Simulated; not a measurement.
**AlHO (singlet): one geometry, many settings at distance Al1–O2 = 2.082 Å**

What do other methods and options give for AlHO (singlet) at this geometry, and how long do they take?

Program: an electronic-structure code, Gaussian basis. Level of theory: the settings change from run to run. These are calculated values, not measurements.

41 further runs of the same task are left out: 24 for a known fault of the program, 12 that didn't finish, 5 set aside as unsound or not needed.

## 1. What is computed

The geometry derives from a PBE0/def2-TZVP stationary point (not a proven minimum). One bond is set to the value named and the two fragments are kept rigid.

3 atoms, charge 0, spin multiplicity 1.

Atoms are counted from 1 here; the program's logs count them from 0.

Bond lengths: Al1–O2 2.082 Å, O2–H3 0.950 Å. Angles: Al1–O2–H3 180.0°.

## 2. CCSDT/6-31G

in.yaml

```yaml
crystal:
  periodic: [false, false, false]
  atoms:
    - {symbol: Al, position_ang: [0.000000, 0.000000, -1.704679]}
    - {symbol: O, position_ang: [0.000000, 0.000000, 0.377321]}
    - {symbol: H, position_ang: [0.000000, 0.000000, 1.327357]}
basis:
  gaussian: {orbitals: 6-31G}
magnetization: {spin_polarized: true, initial_magnetization: 0}
hamiltonian: {xc: {name: B3LYP}}
correlation: {method: ccsdt, electrons: all}
output: {forces: true}
```

Launch:

```console
$ dft run in.yaml --threads 1 --pin off --events-out ev --progress --plain --max-ram 2393MiB
```

Standard output, shortened:

```text
Functional definition: B3LYP
  name "B3LYP"
  cite "Stephens, Devlin, Chabalowski & Frisch, J. Phys. Chem. 98, 11623 (1994) doi:10.1021/j100096a001"
  cite "Becke, Phys. Rev. A 38, 3098 (1988) doi:10.1103/PhysRevA.38.3098"
  cite "Lee, Yang & Parr, Phys. Rev. B 37, 785 (1988) doi:10.1103/PhysRevB.37.785"
  cite "Vosko, Wilk & Nusair, Can. J. Phys. 58, 1200 (1980) doi:10.1139/p80-159"
[...]
437 factors; integrals over basis functions are off by at most 8.0e-8 eV
[...]
mean field -8659.49332600 eV, -318.2305101151 hartree, gradient 8.6e-7 eV, S^2 0.000000; 0 other end points of the search recorded, 0 dependent functions left out
reference -8634.18515718 eV, -317.3004520653 hartree; 11, 11 occupied and 13, 13 virtual orbitals, 437 factors
second order -5.03410626 eV of doubles, -0.34865301 eV of singles
cycle   1  -4.66445846 eV  change    7.0e-1 eV  update   1.8e-1
[...]
cycle  15  -5.32126395 eV  change    1.9e-6 eV  update   7.8e-7
[...]
Total energy: -8639.50642112 eV, -317.4960049086 hartree
Atom 0 at     0.000000     0.000000    -1.704679 Å, force    -0.000000    -0.000000     4.039631 eV/Å
Atom 1 at     0.000000     0.000000     0.377321 Å, force     0.000000    -0.000000    -5.030167 eV/Å
Atom 2 at     0.000000     0.000000     1.327357 Å, force    -0.000000     0.000000     0.990536 eV/Å
Dipole moment:     0.000000     0.000000    -0.208784 e Å
```

Wall time 43 s (1 thread of Arm Neoverse V1, shared host); peak memory 0.74 GiB.

From the report: ⟨S²⟩ of the determinant 0.000 (pure singlet: 0.00); correlation -5.3213 eV; T1 0.010; largest double amplitude 0.10. The orbitals are Kohn-Sham ones, so correlation energy and T1 don't compare with those on Hartree-Fock orbitals.

## 3. NEVPT4(SD)(2,2)/def2-SVP

in.yaml

```yaml
crystal:
  periodic: [false, false, false]
  atoms:
    - {symbol: Al, position_ang: [0.000000, 0.000000, -1.704679]}
    - {symbol: O, position_ang: [0.000000, 0.000000, 0.377321]}
    - {symbol: H, position_ang: [0.000000, 0.000000, 1.327357]}
basis:
  gaussian: {orbitals: def2-SVP}
correlation: {method: fic_nevpt4_sd, electrons: outside_noble_gas, active_space: {window: {electrons: 2, orbitals: 2}}}
```

The command is unchanged.

Standard output, shortened:

```text
Functional definition: HF
  name "HF"
  cite "Fock, Z. Phys. 61, 126 (1930) doi:10.1007/BF01340294"
  parent pbe
[...]
341 factors; integrals over basis functions are off by at most 1.0e-3 eV
[...]
mean field -8631.81198004 eV, -317.2132394140 hartree, gradient 2.9e-6 eV, S^2 0.000000; 0 other end points of the search recorded, 0 dependent functions left out
reference -8631.81198004 eV, -317.2132394140 hartree; 11, 11 occupied and 26, 26 virtual orbitals, 341 factors
state -8632.32645545 eV, -317.2321460369 hartree
state -8632.32645545 eV, -317.2321460369 hartree; corrected -8638.79584322 eV, -317.4698916522 hartree
state -8632.21312158 eV, -317.2279810937 hartree
state -8632.21312158 eV, -317.2279810937 hartree; corrected -8638.70090338 eV, -317.4664026776 hartree
state -8632.32645545 eV, -317.2321460369 hartree; corrected -8638.79584322 eV, -317.4698916522 hartree
[...]
Total energy: -8638.79584322 eV, -317.4698916522 hartree
```

It took 1 s on 1 thread of Arm Neoverse V1, shared host.

From the report: 4 determinants; active occupations 1.98, 0.02.

## 4. CCSDT(Q)/B on RHF/STO-3G

in.yaml

```yaml
crystal:
  periodic: [false, false, false]
  atoms:
    - {symbol: Al, position_ang: [0.000000, 0.000000, -1.704679]}
    - {symbol: O, position_ang: [0.000000, 0.000000, 0.377321]}
    - {symbol: H, position_ang: [0.000000, 0.000000, 1.327357]}
basis:
  gaussian: {orbitals: STO-3G}
magnetization: {spin_polarized: false}
correlation: {method: ccsdt_q_b, electrons: outside_noble_gas}
accuracy: high
```

The command is unchanged.

Standard output, shortened:

```text
Functional definition: HF
  name "HF"
  cite "Fock, Z. Phys. 61, 126 (1930) doi:10.1007/BF01340294"
  parent pbe
[...]
240 factors; integrals over basis functions are off by at most 9.9e-9 eV
[...]
mean field -8525.68257349 eV, -313.3130556604 hartree, gradient 2.3e-8 eV, S^2 0.000000; 0 other end points of the search recorded, 0 dependent functions left out
6 core orbitals not correlated: weight in the atoms' cores, before any rotation towards them, 1.000 or more for the frozen orbitals, at most 0.000 for the correlated occupied ones
reference -8525.68257349 eV, -313.3130556604 hartree; 5, 5 occupied and 4, 4 virtual orbitals, 240 factors
second order -1.51197571 eV of doubles, -0.00000000 eV of singles
cycle   1  -1.68998544 eV  change   -1.8e-1 eV  update   1.4e-1
[...]
cycle  27  -2.20514272 eV  change   6.6e-10 eV  update  9.6e-10
perturbative correction -0.02871526 eV, -0.0010552663 hartree
Total energy: -8527.91643147 eV, -313.3951484270 hartree
```

Run time: 0.54 s. Hardware: 1 thread of Arm Neoverse V1, shared host.

From the report: correlation -2.2339 eV; T1 0.043; largest double amplitude 0.10.

## 5. CCSDT on UHF/6-31G

in.yaml

```yaml
crystal:
  periodic: [false, false, false]
  atoms:
    - {symbol: Al, position_ang: [0.000000, 0.000000, -1.704679]}
    - {symbol: O, position_ang: [0.000000, 0.000000, 0.377321]}
    - {symbol: H, position_ang: [0.000000, 0.000000, 1.327357]}
basis:
  gaussian: {orbitals: 6-31G}
magnetization: {spin_polarized: true, initial_magnetization: 0}
correlation: {method: ccsdt, electrons: all, diis_vectors: 4}
output: {forces: true}
```

Same command.

Standard output, shortened:

```text
Functional definition: HF
  name "HF"
  cite "Fock, Z. Phys. 61, 126 (1930) doi:10.1007/BF01340294"
  parent pbe
[...]
437 factors; integrals over basis functions are off by at most 8.0e-8 eV
[...]
mean field -8634.62800655 eV, -317.3167264798 hartree, gradient 1.5e-6 eV, S^2 0.000000; 8 other end points of the search recorded, 0 dependent functions left out
determinant -8634.62800655 eV, -317.3167264798 hartree, with singles and doubles -8639.40544960 eV, -317.4922942736 hartree
determinant -8631.47298768 eV, -317.2007816748 hartree, with singles and doubles -8635.02980697 eV, -317.3314923726 hartree
reference -8634.62800655 eV, -317.3167264798 hartree; 11, 11 occupied and 13, 13 virtual orbitals, 437 factors
second order -4.44431208 eV of doubles, -0.00000000 eV of singles
cycle   1  -4.43849017 eV  change    5.8e-3 eV  update   1.2e-1
[...]
cycle  20  -4.89130653 eV  change    4.7e-7 eV  update   4.4e-7
[...]
Total energy: -8639.51931308 eV, -317.4964786793 hartree
Atom 0 at     0.000000     0.000000    -1.704679 Å, force     0.000000    -0.000000     4.006314 eV/Å
Atom 1 at     0.000000     0.000000     0.377321 Å, force     0.000000    -0.000000    -5.010058 eV/Å
Atom 2 at     0.000000     0.000000     1.327357 Å, force    -0.000000     0.000000     1.003744 eV/Å
Dipole moment:    -0.000000    -0.000000    -0.197937 e Å
```

It took 46 s on 1 thread of Arm Neoverse V1, shared host; peak memory 0.73 GiB.

From the report: ⟨S²⟩ of the determinant 0.000 (pure singlet: 0.00); correlation -4.8913 eV; T1 0.022; largest double amplitude 0.10.

## 6. The runs in one table

```
                          level         correlated  functions  energy (eV)    time
CCSDT/6-31G (on B3LYP orbitals)                all         24   -8639.5064    43 s
       NEVPT4(SD)(2,2)/def2-SVP  outside noble gas         37   -8638.7958     1 s
       CCSDT(Q)/B on RHF/STO-3G  outside noble gas         15   -8527.9164  0.54 s
             CCSDT on UHF/6-31G                all         24   -8639.5193    46 s
```

## 7. Results

| quantity | value |
| --- | --- |
| runs | 4 |
| quickest | CCSDT(Q)/B on RHF/STO-3G, 0.54 s |
| slowest | CCSDT on UHF/6-31G, 46 s |

**Reading.** Total energies in different bases, with other cores or another treatment of relativity can't be set against each other. CCSDT on UHF/6-31G took 85 times as long as CCSDT(Q)/B on RHF/STO-3G; the jobs differ in more than the method.
